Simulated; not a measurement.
According to LDA (plane waves, PAW), ZnAu in the CsCl type structure (Pm-3m) relaxes to a = 3.096 Å. Its formation energy from the elements is -0.22 eV/atom, with no fitted shifts.

Electronic character: metallic (no gap).

The bulk modulus is 159 GPa. The relaxed-ion elastic constants in GPa are C11 = 164, C12 = 156, C44 = 59.5. The highest mode at Γ lies at 149 cm⁻¹.

Measured, for comparison: B₀ (GPa) 131 [temperature not stated; as given in Niraj K. Nepal, Santosh Adhikari, Bimal Neupane et al., Physical review. B. (2020), arXiv:2007.11150] against 159; ΔH_f (eV/atom) -0.23 [temperature not stated; as given in Niraj K. Nepal, Santosh Adhikari, Bimal Neupane et al., Physical review. B. (2020), arXiv:2007.11150] against -0.22. The calculation is for a static lattice.

Symmetry was held in the LDA relaxation; of distortions, only those at the zone centre were tested. As this level gives no gap, shear constants depend on the k-mesh and smearing (Fermi–Dirac, 0.1 eV here). As this level gives no gap, phonon frequencies hold no LO–TO term and depend on the k-mesh and smearing (Fermi–Dirac, 0.1 eV here). The references are the lowest solids computed at this level, not always the standard phases. Spin–orbit coupling is left out wherever it is not named.

Potentials: the later of the program's two PAW sets.
